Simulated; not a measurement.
With PBE in a plane-wave PAW code, TiBr2 in the CdI2 type structure (P-3m1) relaxes to a = 3.502 Å, c = 7.627 Å. Br has 3 nearest neighbours from 2.64 Å (trigonal pyramidal); Ti has 6 nearest neighbours from 2.64 Å (octahedral). Against the elements it lies at -1.04 eV/atom, with no fitted shifts.

Electronic character: metallic (no gap).

Measured, for comparison: ΔH_f (eV/atom) -1.40 [room temperature; 298 K; as given in Amanda Wang, Ryan Kingsbury, Matthew McDermott et al., Scientific Reports (2021), doi:10.1038/s41598-021-94550-5] against -1.04. The calculation is for a static lattice.

The workflow started from an entry of the Crystallography Open Database (COD). Whether it is the stable phase at ambient conditions was not checked. Symmetry was held in the PBE relaxation; whether a distortion lowers the energy is not shown. No spin polarisation was allowed. A crystal of weakly bound layers computed without a dispersion correction: the cell and the soft elastic constants depend strongly on that. The references are the lowest solids computed at this level, not always the standard phases. Spin–orbit coupling is left out wherever it is not named.

Potentials: the later of the program's two PAW sets.
